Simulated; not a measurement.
We consider rock-salt SnTe (cubic form, which distorts at low temperature), described by PBE0 (PAW).

Settings: plane-wave cutoff 500 eV, 8×8×8 k mesh, Fermi–Dirac smearing 0.05 eV, scalar-relativistic PAW data made under PBE.

The cell is the one relaxed with r²SCAN: a = 6.3705 Å, b = 6.3705 Å, c = 6.3705 Å, α = 90.00°, β = 90.00°, γ = 90.00°.

### Question
Estimate the band gap that the calculation returns.

### Answer

- band gap: 0.71 eV (on the SCF k mesh)

Measured, for comparison: band gap 0.3 eV (4 K, no zero-point or thermal correction, bulk gap, ARPES or transport; rounded; as tabulated in Ando (2013), arXiv:1304.5693).

Note: a hybrid's gap can depend on the k mesh; symmetry holds this phase in the static calculation, where it need not be a minimum.

Spin–orbit coupling is not included; with these elements it can move the gap by several tenths of an eV or more.

The computed numbers hold no vibrational or temperature effects.

The result took about 4 core-minutes (a rough figure).
